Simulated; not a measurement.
Data sheet: IrO2 (DFT)

IrO2:
```
CELL_PARAMETERS angstrom
      4.47082     0.00000     0.00000
      0.00000     4.47082     0.00000
      0.00000     0.00000     3.15472
ATOMIC_POSITIONS crystal
  Ir 0.50000 0.50000 0.50000
  Ir 0.00000 0.00000 0.00000
  O  0.69107 0.69107 0.00000
  O  0.30893 0.30893 0.00000
  O  0.80893 0.19107 0.50000
  O  0.19107 0.80893 0.50000
```

Space group P4_2/mnm (No. 136), rutile; conventional cell a = 4.4708 Å, b = 4.4708 Å, c = 3.1547 Å, α = 90.00°, β = 90.00°, γ = 90.00°.

Method: plane-wave PAW PBEsol. Geometry: relaxed at this level of theory. Other levels are named where they apply.

### Cell and energy

| Quantity | Result |
|---|---|
| Volume per atom | 10.51 Å³ |
| Density | 11.81 g/cm³ |
| Formation energy from the elements (no fitted shifts) | -0.84 eV/atom |

### Electronic structure

| Quantity | Value |
|---|---|
| Electronic character | metallic (no gap) |
| Density of states at the Fermi level | 0.47 states/eV per atom (mean over ±0.08 eV) |
| Gap with spin–orbit coupling | none (metallic) |

### Mechanics

| Quantity | Result |
|---|---|
| Bulk modulus (Birch–Murnaghan fit) | 290 GPa |
| Pressure derivative B′ | 4.7 |
| Elastic constants (relaxed ions, GPa) | C11 = 333, C12 = 280, C13 = 216, C33 = 666, C44 = 111, C66 = 233 |
| Mechanical stability | stable (all eigenvalues of C positive) |
| Hill bulk and shear moduli | 298 and 104 GPa |
| Young's modulus | 280 GPa |
| Poisson's ratio | 0.34 |
| Debye temperature from the elastic constants | 454 K |

### Phonons

| Item | Value |
|---|---|
| Highest zone-centre frequency | 748 cm^-1 |
| Zone-centre stability | no imaginary mode at Γ |

Measured values beside these (the calculation is for a static lattice, so differences also hold thermal and zero-point effects unless the basis says static lattice):

| quantity | measured | PBEsol | basis and source |
|---|---|---|---|
| a (Å) | 4.505 | 4.471 | room temperature; as given in Zenji Hiroi, Progress in Solid State Chemistry (2015), arXiv:1503.02262 |
| c (Å) | 3.159 | 3.155 | room temperature; as given in Zenji Hiroi, Progress in Solid State Chemistry (2015), arXiv:1503.02262 |
| ΔH_f (eV/atom) | -0.84 | -0.84 | room temperature; 298 K; sources disagree; as given in arXiv:1811.08952 |

Symmetry was held in the PBEsol relaxation. The run is not spin-polarised. As this level gives no gap, shear constants depend on the k-mesh and smearing (Fermi–Dirac, 0.1 eV here). As this level gives no gap, phonon frequencies hold no LO–TO term and depend on the k-mesh and smearing (Fermi–Dirac, 0.1 eV here). The references are the lowest solids computed at this level, not always the standard phases (solids in place of the gases). Scalar-relativistic: spin–orbit coupling is off unless named, which matters more the heavier the elements.

Potentials: the earlier of the program's two PAW sets. The files were generated under PBE; for other functionals the program regenerates the frozen cores, and for LDA and PBEsol the local potential too.
